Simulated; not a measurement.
# CaB6-type CaB₆

These are r²SCAN-D4 (plane waves, PAW) values and carry that method's errors.

Run with plane-wave cutoff 560 eV, 8×8×8 k mesh, Fermi–Dirac smearing 0.01 eV, scalar-relativistic PAW data made under PBE.

Cell (relaxed at this level):

```
CaB6
1.0
    4.12517     0.00000     0.00000
    0.00000     4.12517     0.00000
    0.00000     0.00000     4.12517
Ca B
1 6
Cartesian
  0.00000   0.00000   0.00000
  3.29293   2.06258   2.06258
  2.06258   0.83224   2.06258
  2.06258   3.29293   2.06258
  0.83224   2.06258   2.06258
  2.06258   2.06258   3.29293
  2.06258   2.06258   0.83224
```

For CaB6-type CaB₆, the band gap comes out as 0.01 eV (under three smearing widths, so not firm) and the Γ–Γ gap is 3.32 eV.

Measured, for comparison: band gap 1 eV (temperature not stated, not corrected to a static lattice; as tabulated in Wu et al. (2004), arXiv:cond-mat/0401246). Computed (rounded) less measured: band gap -0.99 eV.

The computed numbers hold no vibrational or temperature effects.

Computing time: roughly 4 core-minutes.
